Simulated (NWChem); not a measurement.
**UPBE0/MINI run of SO (sulfur oxide)**

What is the vertical ionisation energy of SO (sulfur oxide) at UPBE0/MINI? 

Program for the calculation: NWChem 7.3.0.

2 further runs of the same task are left out: 2 set aside as unsound or not needed.

**Experimental background.**

Sulphur monoxide is a diatomic radical with a X ³Σ⁻ ground state. The ground-state values below come from millimetre-wave to terahertz rotational spectroscopy of the gas at room temperature, the radical being made in a DC discharge [1]. Their uncertainties are one standard deviation.

The rotational constant B of the ground vibrational level is 21523.55568 ± 0.00026 MHz for ³²S¹⁶O, 21102.73094 ± 0.00043 MHz for ³⁴S¹⁶O, 20677.80826 ± 0.00076 MHz for ³²S¹⁷O and 19929.27860 ± 0.00042 MHz for ³²S¹⁸O [1]. Zero-point vibration places B for the main species roughly 0.4% below the equilibrium constant, a difference far larger than the experimental error.

The electron spin-spin constant λ, equal to half the zero-field splitting parameter D, is 158254.386 ± 0.008 MHz (about 5.3 cm⁻¹) in ³²S¹⁶O and 158236.11 ± 0.04 MHz in ³²S¹⁸O [1]. For ¹⁷O in ³²S¹⁷O, the hyperfine structure gives a Fermi contact constant b_F of −39.784 ± 0.017 MHz, a dipolar constant c of 95.359 ± 0.030 MHz and a quadrupole coupling eQq of −3.737 ± 0.078 MHz [1].

Excited states of ³²S¹⁶O were measured by Fourier-transform ultraviolet absorption in a microwave discharge seeded with SO₂ [2]. The term energies of single vibrational levels, counted from the minimum of the ground-state potential, are 39491.262 ± 0.027 cm⁻¹ for A ³Π (v=2), 44954.26 ± 0.16 cm⁻¹ for B ³Σ⁻ (v=5) and 45420.583 ± 0.079 cm⁻¹ for C ³Π (v=1) [2]. They are therefore neither equilibrium term energies nor transition energies from the lowest level. The rotational constants of the same levels are 0.56824 ± 0.00010, 0.4738 ± 0.0005 and 0.56302 ± 0.00024 cm⁻¹ respectively [2].

The spin-orbit constant is 155.416 ± 0.016 cm⁻¹ in A (v=2) and −181.858 ± 0.092 cm⁻¹ in C (v=1), while λ is 3.051 ± 0.012 cm⁻¹ in B (v=8) [2]. The constants given for the B and C levels are deperturbed: the effect of interactions between levels has been removed through a model [2].

Morse potentials give equilibrium bond lengths of 1.77526 ± 0.00005 Å for the B state, valid up to v=14, and 1.65708 ± 0.00006 Å for the C state, valid up to v=4 [2]. Both lengths depend on the assumed form of the curve.

A further absorption band has been tentatively assigned to a ¹Π upper state. Under that assumption the state has an equilibrium term energy of 55397 ± 5 cm⁻¹, a harmonic wavenumber of 1321 ± 5 cm⁻¹ and an equilibrium rotational constant of 0.766 ± 0.010 cm⁻¹ [2]. These three constants stand or fall with the assignment.

Sources

[1] "Rare isotopic species of sulphur monoxide: the rotational spectrum in the THz region" (2015, arXiv:1509.06566)
[2] "Ultraviolet photoabsorption in the $B\,{}^3{\Sigma}^- - X\,{}^3{\Sigma}^-$ and $C\,{}^3{\Pi} - X\,{}^3{\Sigma}^-$ band systems of SO sulphur isotopologues" (2023, arXiv:2301.05230)

The runs below aren't set against these values.

## (1) The system as given

SO: 2 atoms, total charge 0, spin state triplet. As SMILES, `O=S`. The bond length is the measured one.

Bond lengths: O1–S2 1.481 Å.

## (2) A single-point energy at UPBE0/MINI

The input, os.nw:

```
start os
memory stack 880 mb heap 220 mb global 1100 mb
geometry units bohr noautosym nocenter noautoz
  O   0.00000000  0.00000000  0.00000000
  S   0.00000000  0.00000000  2.79884880
end
basis "ao basis" spherical bse
  O library MINI
  S library MINI
end
dft
  xc pbe0
  mult 3
  grid fine
  convergence energy 1e-08
  iterations 100
  mulliken
  noprint "final vectors analysis"
end
task dft energy
```

On the command line:

```sh
nwchem os.nw > os.out
```

Output:

```text
[...]
          Wavefunction type:  spin polarized.
          No. of atoms     :     2
          No. of electrons :    24
[...]
          Charge           :     0
          Spin multiplicity:     3
[...]
          AO basis - number of functions:    14
[...]
              XC Information
              --------------
                         PBE0 Method XC Functional
                     Hartree-Fock (Exact) Exchange  0.250
          PerdewBurkeErnzerhof Exchange Functional  0.750
            Perdew 1991 LDA Correlation Functional  1.000 local
           PerdewBurkeErnz. Correlation Functional  1.000 non-local
[...]
 d= 0,ls=0.0,diis     1   -470.5419595180 -5.16D+02  3.52D-02  3.21D-02     0.1
[...]
 d= 0,ls=0.0,diis     8   -470.6006413089  2.22D-09  3.10D-06  2.33D-09     0.5
[...]
         Total DFT energy =     -470.600641308851
      One electron energy =     -739.657486999591
           Coulomb energy =      257.246949371969
    Exchange-Corr. energy =      -33.923192228206
 Nuclear repulsion energy =       45.733088546977
[...]
      Total Density - Mulliken Population Analysis
     ---------------------------------------------
    Atom       Charge   Shell Charges
 -----------   ------   -------------------------------------------------------
    1 O    8     8.35   2.00  1.96  4.39
    2 S   16    15.65   2.00  2.00  1.86  5.97  3.82
[...]
      <S2> =      2.0011 (Exact =     2.0000)
[...]
```

Wall time 1.2 s (1 thread of AMD EPYC 9R14 (Zen 4), shared host); peak memory 0.11 GiB.

## (3) The doublet cation at the same level

The input, os.xyz:

```xyz
2
sulfur oxide
O      0.000000     0.000000     0.000000
S      0.000000     0.000000     1.481087
```

The input, os.nw:

```
start os
title "sulfur oxide"
memory total 2200 mb
charge 1

geometry units angstroms noautosym nocenter noautoz
  load os.xyz
end

basis spherical bse
  * library MINI
end

dft
  xc pbe0
  mult 2
  grid fine
  convergence energy 1e-08
  iterations 100
  mulliken
  print low
end

task dft
```

On the command line:

```sh
nwchem os.nw > os.out
```

Output:

```text
[...]
 d= 0,ls=0.0,diis     1   -470.0867418246 -5.16D+02  6.83D-02  1.04D-01     0.1
[...]
 d= 0,ls=0.0,diis    12   -470.1677324985 -1.45D-09  3.82D-07  1.37D-11     0.7
[...]
         Total DFT energy =     -470.167732498463
      One electron energy =     -728.563633330214
           Coulomb energy =      245.992708276169
    Exchange-Corr. energy =      -33.329899337036
 Nuclear repulsion energy =       45.733091892618
[...]
      Total Density - Mulliken Population Analysis
     ---------------------------------------------
    Atom       Charge   Shell Charges
 -----------   ------   -------------------------------------------------------
    1 O    8     8.12   2.00  1.99  4.13
    2 S   16    14.88   2.00  2.00  1.89  5.96  3.03
[...]
      <S2> =      0.7510 (Exact =     0.7500)
[...]
```

Wall time 1.4 s (1 thread of AMD EPYC 9R14 (Zen 4), shared host); peak memory 0.11 GiB.

## (4) Outcome

Level: UPBE0/MINI.

| quantity | value |
| --- | --- |
| triplet SO: total energy | -470.60064 Eh |
| triplet SO: dipole moment | 0.81 D |
| triplet SO: ⟨S²⟩ | 2.001 |
| doublet cation: total energy | -470.16773 Eh |
| doublet cation: ⟨S²⟩ | 0.751 |
| vertical ionisation energy (to the doublet cation) | 11.780 eV |

In words: The vertical ionisation energy comes to 11.78 eV (1137 kJ/mol). In a minimal basis such a difference can be off by several eV, whatever the method.
